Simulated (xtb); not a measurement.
xtb input (GFN1-xTB):

```bash
xtb mol.xyz --gfn 1 --sp --chrg 0 --uhf 1
```
mol.xyz:
```
6

C     -0.97165697    -0.65156654    -0.00520927
C      0.00620844     0.49447777     0.00506174
H     -0.45337239    -1.61395950    -0.01586483
H     -1.61078508    -0.57064172     0.87489567
H     -1.61344761    -0.55262858    -0.88152790
O      1.18378704     0.45997030     0.00292278
```

Output:

```
-----------------------------------------------------------
     |                   =====================                   |
     |                           x T B                           |
     |                   =====================                   |
     |                         S. Grimme                         |
     |          Mulliken Center for Theoretical Chemistry        |
     |                    University of Bonn                     |
      -----------------------------------------------------------

   xtb is free software: you can redistribute it and/or modify it under
   the terms of the GNU Lesser General Public License as published by
   the Free Software Foundation, either version 3 of the License, or
   (at your option) any later version.

   xtb is distributed in the hope that it will be useful,
   but WITHOUT ANY WARRANTY; without even the implied warranty of
   MERCHANTABILITY or FITNESS FOR A PARTICULAR PURPOSE.  See the
   GNU Lesser General Public License for more details.

   Cite this work as:
   * C. Bannwarth, E. Caldeweyher, S. Ehlert, A. Hansen, P. Pracht,
     J. Seibert, S. Spicher, S. Grimme, WIREs Comput. Mol. Sci., 2020, 11,
     e01493. DOI: 10.1002/wcms.1493

   for GFN2-xTB:
   * C. Bannwarth, S. Ehlert and S. Grimme., J. Chem. Theory Comput., 2019,
     15, 1652-1671. DOI: 10.1021/acs.jctc.8b01176
   for GFN1-xTB:
   * S. Grimme, C. Bannwarth, P. Shushkov, J. Chem. Theory Comput., 2017,
     13, 1989-2009. DOI: 10.1021/acs.jctc.7b00118
   for GFN0-xTB:
   * P. Pracht, E. Caldeweyher, S. Ehlert, S. Grimme, ChemRxiv, 2019, preprint.
     DOI: 10.26434/chemrxiv.8326202.v1
   for GFN-FF:
   * S. Spicher and S. Grimme, Angew. Chem. Int. Ed., 2020, 59, 15665-15673.
     DOI: 10.1002/anie.202004239

   for ALPB and GBSA implicit solvation:
   * S. Ehlert, M. Stahn, S. Spicher, S. Grimme, J. Chem. Theory Comput.,
     2021, 17, 4250-4261. DOI: 10.1021/acs.jctc.1c00471

   for ddCOSMO and CPCM-X implicit solvation:
   * M. Stahn, S. Ehlert, S. Grimme, J. Phys. Chem. A,
     2023, XX, XXXX-XXXX. DOI: 10.1021/acs.jpca.3c04382

   for DFT-D4:
   * E. Caldeweyher, C. Bannwarth and S. Grimme, J. Chem. Phys., 2017,
     147, 034112. DOI: 10.1063/1.4993215
   * E. Caldeweyher, S. Ehlert, A. Hansen, H. Neugebauer, S. Spicher,
     C. Bannwarth and S. Grimme, J. Chem. Phys., 2019, 150, 154122.
     DOI: 10.1063/1.5090222
   * E. Caldeweyher, J.-M. Mewes, S. Ehlert and S. Grimme, Phys. Chem. Chem. Phys.
     2020, 22, 8499-8512. DOI: 10.1039/D0CP00502A

   for sTDA-xTB:
   * S. Grimme and C. Bannwarth, J. Chem. Phys., 2016, 145, 054103.
     DOI: 10.1063/1.4959605

   in the mass-spec context:
   * V. Asgeirsson, C. Bauer and S. Grimme, Chem. Sci., 2017, 8, 4879.
     DOI: 10.1039/c7sc00601b
   * J. Koopman and S. Grimme, ACS Omega 2019, 4, 12, 15120-15133.
     DOI: 10.1021/acsomega.9b02011

   for metadynamics refer to:
   * S. Grimme, J. Chem. Theory Comput., 2019, 155, 2847-2862
     DOI: 10.1021/acs.jctc.9b00143

   for SPH calculations refer to:
   * S. Spicher and S. Grimme, J. Chem. Theory Comput., 2021, 17, 1701-1714
     DOI: 10.1021/acs.jctc.0c01306

   for ONIOM refer to:
   * C. Plett, A. Katbashev, S. Ehlert, S. Grimme, M. Bursch,
     Phys. Chem. Chem. Phys., 2023, 25, 17860-17868. DOI: 10.1039/D3CP02178E

   for DIPRO refer to:
   * J. Kohn, N. Gildemeister, S. Grimme, D. Fazzi, A. Hansen,
     J. Chem. Phys., 2023, just accepted.

   for PTB refer to:
   * S. Grimme, M. Mueller, A. Hansen, J. Chem. Phys., 2023, 158, 124111.
     DOI: 10.1063/5.0137838

   with help from (in alphabetical order)
   P. Atkinson, C. Bannwarth, F. Bohle, G. Brandenburg, E. Caldeweyher
   M. Checinski, S. Dohm, S. Ehlert, S. Ehrlich, I. Gerasimov, C. Hölzer
   A. Katbashev, J. Kohn, J. Koopman, C. Lavigne, S. Lehtola, F. März, M. Müller,
   F. Musil, H. Neugebauer, J. Pisarek, C. Plett, P. Pracht, F. Pultar,
   J. Seibert, P. Shushkov, S. Spicher, M. Stahn, M. Steiner, T. Strunk,
   J. Stückrath, T. Rose, and J. Unsleber

   ID    Z sym.   atoms
    1    6 C      1, 2
    2    1 H      3-5
    3    8 O      6

           -------------------------------------------------
          |                Calculation Setup                |
           -------------------------------------------------

           -------------------------------------------------
          |                 G F N 1 - x T B                 |
           -------------------------------------------------

        Reference                      10.1021/acs.jctc.7b00118
      * Hamiltonian:
        H0-scaling (s, p, d)           1.850000    2.250000    2.000000
        zeta-weighting                 0.000000
      * Dispersion:
        s8                             2.400000
        a1                             0.630000
        a2                             5.000000
        s9                             0.000000
      * Repulsion:
        kExp                           1.500000
        rExp                           1.000000
      * Coulomb:
        alpha                          2.000000
        third order                    atomic
        anisotropic                    false
      * Halogen bond correction:
        rad-scale                      1.300000
        damping                        0.440000

          ...................................................
          :                      SETUP                      :
          :.................................................:
          :  # basis functions                  18          :
          :  # atomic orbitals                  18          :
          :  # shells                           12          :
          :  # electrons                        17          :
          :  # halogen bonds                     0          :
          :  max. iterations                   250          :
          :  Hamiltonian                  GFN1-xTB          :
          :  restarted?                      false          :
          :  GBSA solvation                  false          :
          :  PC potential                    false          :
          :  electronic temp.          300.0000000     K    :
          :  accuracy                    1.0000000          :
          :  -> integral cutoff          0.2500000E+02      :
          :  -> integral neglect         0.1000000E-07      :
          :  -> SCF convergence          0.1000000E-05 Eh   :
          :  -> wf. convergence          0.2000000E-04 e    :
          :  Broyden damping             0.4000000          :
          :  net charge                          0          :
          :  unpaired electrons                  1          :
          ...................................................

 iter      E             dE          RMSdq      gap      omega  full diag
   1    -10.5190188 -0.105190E+02  0.768E+00    1.96       0.0  T
   2    -10.5582230 -0.392042E-01  0.457E+00    1.87       1.0  T
   3    -10.5569975  0.122548E-02  0.196E+00    1.87       1.0  T
   4    -10.5630532 -0.605563E-02  0.161E-01    1.86       1.0  T
   5    -10.5631184 -0.652457E-04  0.448E-02    1.87       1.0  T
   6    -10.5631250 -0.658962E-05  0.511E-03    1.87       8.0  T
   7    -10.5631252 -0.180011E-06  0.157E-03    1.87      26.0  T
   8    -10.5631252 -0.922465E-08  0.815E-05    1.87     500.7  T
   9    -10.5631252  0.660378E-10  0.132E-04    1.87     309.2  T

   *** convergence criteria satisfied after 9 iterations ***

         #    Occupation            Energy/Eh            Energy/eV
      -------------------------------------------------------------
         1        2.0000           -0.8100209             -22.0418
       ...           ...                  ...                  ...
         3        2.0000           -0.6343167             -17.2606
         4        2.0000           -0.6042173             -16.4416
         5        2.0000           -0.6012863             -16.3618
         6        2.0000           -0.5588244             -15.2064
         7        2.0000           -0.5426658             -14.7667
         8        2.0000           -0.5231273             -14.2350
         9        1.0000           -0.3456195              -9.4048 (HOMO)
        10                         -0.2769643              -7.5366 (LUMO)
        11                         -0.1494464              -4.0666
        12                         -0.0884384              -2.4065
        13                         -0.0847584              -2.3064
        14                          0.1247662               3.3951
       ...                                ...                  ...
        18                          0.7851508              21.3650
      -------------------------------------------------------------
                  HL-Gap            0.0686552 Eh            1.8682 eV
             Fermi-level           -0.3728327 Eh          -10.1453 eV

 SCC (total)                   0 d,  0 h,  0 min,  0.003 sec
 SCC setup                      ...        0 min,  0.000 sec (  1.923%)
 Dispersion                     ...        0 min,  0.000 sec (  0.701%)
 classical contributions        ...        0 min,  0.000 sec (  0.330%)
 integral evaluation            ...        0 min,  0.001 sec ( 24.831%)
 iterations                     ...        0 min,  0.001 sec ( 30.724%)
 molecular gradient             ...        0 min,  0.001 sec ( 38.081%)
 printout                       ...        0 min,  0.000 sec (  3.132%)

         :::::::::::::::::::::::::::::::::::::::::::::::::::::
         ::                     SUMMARY                     ::
         :::::::::::::::::::::::::::::::::::::::::::::::::::::
         :: total energy             -10.450318352569 Eh    ::
         :: gradient norm              0.021163071503 Eh/a0 ::
         :: HOMO-LUMO gap              1.868202446183 eV    ::
         ::.................................................::
         :: SCC energy               -10.563125182838 Eh    ::
         :: -> electrostatic           0.031796686360 Eh    ::
         :: repulsion energy           0.113836846975 Eh    ::
         :: dispersion energy         -0.001030016706 Eh    ::
         :: halogen bond corr.         0.000000000000 Eh    ::
         :: add. restraining           0.000000000000 Eh    ::
         :: total charge               0.000000000000 e     ::
         :::::::::::::::::::::::::::::::::::::::::::::::::::::

           -------------------------------------------------
          |                Property Printout                |
           -------------------------------------------------

    * Orbital Energies and Occupations

         #    Occupation            Energy/Eh            Energy/eV
      -------------------------------------------------------------
         1        2.0000           -0.8100209             -22.0418
         2        2.0000           -0.6769180             -18.4199
         3        2.0000           -0.6343167             -17.2606
         4        2.0000           -0.6042173             -16.4416
         5        2.0000           -0.6012863             -16.3618
         6        2.0000           -0.5588244             -15.2064
         7        2.0000           -0.5426658             -14.7667
         8        2.0000           -0.5231273             -14.2350
         9        1.0000           -0.3456195              -9.4048 (HOMO)
        10                         -0.2769643              -7.5366 (LUMO)
        11                         -0.1494464              -4.0666
        12                         -0.0884384              -2.4065
        13                         -0.0847584              -2.3064
        14                          0.1247662               3.3951
        15                          0.2371815               6.4540
        16                          0.2479474               6.7470
        17                          0.4034860              10.9794
Note: The following floating-point exceptions are signalling: IEEE_DENORMAL
normal termination of xtb
        18                          0.7851508              21.3650
      -------------------------------------------------------------
                  HL-Gap            0.0686552 Eh            1.8682 eV
             Fermi-level           -0.3728327 Eh          -10.1453 eV

  Mulliken/CM5 charges         n(s)   n(p)   n(d)
     1C    -0.10012 -0.24111   1.025  3.075  0.000
     2C     0.31834  0.34705   1.193  2.489  0.000
     3H     0.06508  0.11849   0.935  0.000  0.000
     4H     0.05313  0.10537   0.947  0.000  0.000
     5H     0.05313  0.10537   0.947  0.000  0.000
     6O    -0.38957 -0.43517   1.737  4.653  0.000

Wiberg/Mayer (AO) data.
largest (>0.10) Wiberg bond orders for each atom

 ---------------------------------------------------------------------------
     #   Z sym  total        # sym  WBO       # sym  WBO       # sym  WBO
 ---------------------------------------------------------------------------
     1   6 C    3.984 --     2 C    1.036     4 H    0.964     5 H    0.964
                             3 H    0.963
     2   6 C    3.207 --     6 O    2.094     1 C    1.036
     3   1 H    1.001 --     1 C    0.963
     4   1 H    1.017 --     1 C    0.964
     5   1 H    1.017 --     1 C    0.964
     6   8 O    2.200 --     2 C    2.094
 ---------------------------------------------------------------------------

Topologies differ in total number of bonds
Writing topology from bond orders to xtbtopo.mol

 dipole moment from electron density (au)
     X       Y       Z
  -1.1576  -0.4418  -0.0028  total (Debye):    3.149

           -------------------------------------------------
          | TOTAL ENERGY              -10.450318352569 Eh   |
          | GRADIENT NORM               0.021163071503 Eh/α |
          | HOMO-LUMO GAP               1.868202446183 eV   |
           -------------------------------------------------

------------------------------------------------------------------------
------------------------------------------------------------------------
 total:
 SCF:
```
